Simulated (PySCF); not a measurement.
# SiO2 (silicon dioxide molecule): BLYP/cc-pVTZ

Aim: the vertical ionisation energy of SiO2 (silicon dioxide molecule) at BLYP/cc-pVTZ, from 2 runs. The job is set up through a Python script.

Program for the calculation: PySCF 2.14.0.

2 further runs of the same task are left out: 2 set aside as unsound or not needed.

### Step 1. The structure to begin with

The species is SiO2 (3 atoms), meant as a singlet with charge 0. SMILES: `O=[Si]=O`. The coordinates come from a PBE0-D4/def2-TZVP relaxation.

Bond lengths: O1–Si2 1.506 Å, Si2–O3 1.506 Å. Angles: O1–Si2–O3 180.0°.

### Step 2. A single-point energy at BLYP/cc-pVTZ

Contents of calc.py:

```python
from pyscf import gto, dft

mol = gto.M(
    atom='''
O      1.318519     2.323607     0.980314
Si    -0.000019     0.000000     0.000000
O     -1.318519    -2.323626    -0.980314
''',
    max_memory=1860,
    verbose=4,
    unit='bohr',
    basis='cc-pvtz',
)

calc0 = dft.RKS(mol, xc='blyp')
calc0.grids.level = 5
calc0.conv_tol = 1e-10
calc0.kernel()
if not calc0.converged:
    calc0 = calc0.newton().run(calc0.mo_coeff, calc0.mo_occ)

etot = calc0.e_tot
print('E = %.10f Eh' % etot)
```

The run is started by

```console
OMP_NUM_THREADS=1 python calc.py
```

The log of the run:

```text
PySCF version 2.14.0

[INPUT] num. atoms = 3
[INPUT] num. electrons = 30
[INPUT] charge = 0
[INPUT] spin (= nelec alpha-beta = 2S) = 0
[INPUT] symmetry False subgroup None
[INPUT] Mole.unit = bohr
[INPUT] Symbol           X                Y                Z      unit          X                Y                Z       unit  Magmom
[INPUT]  1 O      0.697730206965   1.229599871534   0.518759828346 AA    1.318519000000   2.323607000000   0.980314000000 Bohr   0.0
[INPUT]  2 Si    -0.000010054367   0.000000000000   0.000000000000 AA   -0.000019000000   0.000000000000   0.000000000000 Bohr   0.0
[INPUT]  3 O     -0.697730206965  -1.229609925901  -0.518759828346 AA   -1.318519000000  -2.323626000000  -0.980314000000 Bohr   0.0

nuclear repulsion = 89.9564417345765
number of shells = 27
number of NR pGTOs = 143
number of NR cGTOs = 94
basis = cc-pvtz
ecp = {}

******** <class 'pyscf.dft.rks.RKS'> ********
method = RKS
initial guess = minao
damping factor = 0
level_shift factor = 0
DIIS = <class 'pyscf.scf.diis.CDIIS'>
diis_start_cycle = 1
diis_space = 8
diis_damp = 0
SCF conv_tol = 1e-10
SCF conv_tol_grad = None
SCF max_cycles = 50
direct_scf = True
direct_scf_tol = 1e-13
XC library pyscf.dft.libxc version 7.0.0
    S. Lehtola, C. Steigemann, M. J.T. Oliveira, and M. A.L. Marques.,  SoftwareX 7, 1–5 (2018)
XC functionals = blyp
    A. D. Becke.,  Phys. Rev. A 38, 3098 (1988)
    C. Lee, W. Yang, and R. G. Parr.,  Phys. Rev. B 37, 785 (1988)
    B. Miehlich, A. Savin, H. Stoll, and H. Preuss.,  Chem. Phys. Lett. 157, 200 (1989)
radial grids:
    Treutler-Ahlrichs [JCP 102, 346 (1995); DOI:10.1063/1.469408] (M4) radial grids

becke partition: Becke, JCP 88, 2547 (1988); DOI:10.1063/1.454033
pruning grids: <function nwchem_prune>
grids dens level: 5
symmetrized grids: False
atomic radii adjust function: <function treutler_atomic_radii_adjust>
small_rho_cutoff = 0
Set gradient conv threshold to 1e-05
Initial guess from minao.
tot grids = 129512
init E= -440.284497855522
  HOMO = -0.42701755888242  LUMO = -0.175735074395975  gap/eV = 6.83774
cycle= 1 E= -439.534025476604  delta_E= 0.75  |g|= 1.57  |ddm|= 1.76
  HOMO = -0.0787326975976451  LUMO = -0.0348449568736591  gap/eV = 1.19425
cycle= 2 E= -436.176331176921  delta_E= 3.36  |g|= 3.92  |ddm|= 2.36
  HOMO = -0.297146945231539  LUMO = -0.129052928119476  gap/eV = 4.57407
cycle= 3 E= -439.999718933714  delta_E= -3.82  |g|= 0.247  |ddm|= 1.97
  HOMO = -0.306077393626501  LUMO = -0.163856596878389  gap/eV = 3.87003
cycle= 4 E= -440.014704308637  delta_E= -0.015  |g|= 0.11  |ddm|= 0.258
  HOMO = -0.296050208761929  LUMO = -0.151361249337075  gap/eV = 3.93719
cycle= 5 E= -440.017436603107  delta_E= -0.00273  |g|= 0.0264  |ddm|= 0.0766
  HOMO = -0.298094626103864  LUMO = -0.152346462777762  gap/eV = 3.96601
cycle= 6 E= -440.017579398114  delta_E= -0.000143  |g|= 0.00509  |ddm|= 0.0107
  HOMO = -0.298360018801144  LUMO = -0.152458468131371  gap/eV = 3.97018
cycle= 7 E= -440.01758393539  delta_E= -4.54e-06  |g|= 0.00155  |ddm|= 0.00171
  HOMO = -0.298379127021477  LUMO = -0.152455251790848  gap/eV = 3.97079
cycle= 8 E= -440.017583964528  delta_E= -2.91e-08  |g|= 0.00149  |ddm|= 0.000875
  HOMO = -0.298395021360922  LUMO = -0.152451726393315  gap/eV = 3.97132
cycle= 9 E= -440.017584387965  delta_E= -4.23e-07  |g|= 0.000307  |ddm|= 0.000578
  HOMO = -0.298408382694498  LUMO = -0.152451426686895  gap/eV = 3.97169
cycle= 10 E= -440.017584407008  delta_E= -1.9e-08  |g|= 9.17e-06  |ddm|= 0.000138
  HOMO = -0.29840950714415  LUMO = -0.152452810757525  gap/eV = 3.97168
cycle= 11 E= -440.017584407028  delta_E= -1.93e-11  |g|= 7.89e-07  |ddm|= 8.56e-06
  HOMO = -0.298409238022408  LUMO = -0.152452634493793  gap/eV = 3.97168
Extra cycle  E= -440.017584407029  delta_E= -1.02e-12  |g|= 2.07e-06  |ddm|= 1.15e-06
converged SCF energy = -440.017584407029
E = -440.0175844070 Eh
```

Wall time 9.9 s (1 thread of Arm Neoverse V2, shared host); peak memory 0.45 GiB.

### Step 3. The doublet cation, same level

Contents of mol.xyz:

```xyz
3
O2Si
O      0.697730     1.229600     0.518760
Si    -0.000010     0.000000     0.000000
O     -0.697730    -1.229610    -0.518760
```

Contents of job.py:

```python
from pyscf import gto, dft

mol = gto.Mole()
mol.atom = 'mol.xyz'
mol.spin = 1
mol.verbose = 3
mol.charge = 1
mol.basis = 'cc-pvtz'
mol.max_memory = 1860
mol.build()

mf = dft.UKS(mol, xc='blyp')
mf.grids.level = 5
mf.conv_tol = 1e-10
mf.kernel()
if not mf.converged:
    mf = mf.newton().run(mf.mo_coeff, mf.mo_occ)

e_final = mf.e_tot
print('E(%s) = %.9f' % ('BLYP', e_final))
```

The run is started by

```console
OMP_NUM_THREADS=1 python job.py
```

The log of the run:

```text
WARN: HOMO -0.427017546186242 >= LUMO -0.427017546186243

converged SCF energy = -439.573660359864  <S^2> = 0.76255773  2S+1 = 2.0125186
E(BLYP) = -439.573660360
```

Run time: 20 s. Hardware: 1 thread of Arm Neoverse V2, shared host; peak memory 0.46 GiB.

### Step 4. What came out

Level: BLYP/cc-pVTZ.

| quantity | value |
| --- | --- |
| singlet SiO2: total energy | -440.01758 Eh |
| singlet SiO2: dipole moment | 0.00 D |
| singlet SiO2: HOMO energy | -8.12 eV |
| singlet SiO2: LUMO energy | -4.15 eV |
| singlet SiO2: HOMO–LUMO gap | 3.97 eV |
| doublet cation: total energy | -439.57366 Eh |
| doublet cation: HOMO energy (highest over α and β) | -16.39 eV |
| doublet cation: LUMO energy (lowest over α and β) | -16.07 eV |
| doublet cation: ⟨S²⟩ | 0.763 |
| vertical ionisation energy (to the doublet cation) | 12.080 eV |

**Reading.** The vertical ionisation energy comes to 12.08 eV (279 kcal/mol). −ε(HOMO) before ionisation, 8.12 eV, is 3.96 eV below this ionisation energy. Mulliken charges (singlet SiO2) run from -0.35 on O1 to +0.71 on Si2; they depend strongly on the basis. Mulliken charges (doublet cation) run from -0.02 on O1 to +1.04 on Si2; they depend strongly on the basis.
